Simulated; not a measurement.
According to DFT-r²SCAN+D4 with PAW potentials, Rh in the fcc (Cu type) structure (Fm-3m) relaxes to a = 3.788 Å. Rh has 12 nearest neighbours from 2.68 Å (cuboctahedral).

Electronic character: metallic (no gap).

Measured, for comparison: a (Å) 3.794 [static lattice; 0 K; as given in Daniel Mejia-Rodriguez, S. B. Trickey, Physical review. B. (2018), arXiv:1807.09216] against 3.788. The calculation is for a static lattice.

The cell was relaxed with r²SCAN+D4 under the symmetry of its start. No spin polarisation was allowed. The pairwise dispersion correction was not fitted to metals. Spin–orbit coupling is left out wherever it is not named.

Potentials: the earlier of the program's two PAW sets. The files were generated under PBE; for other functionals the program regenerates the frozen cores, and for LDA and PBEsol the local potential too.
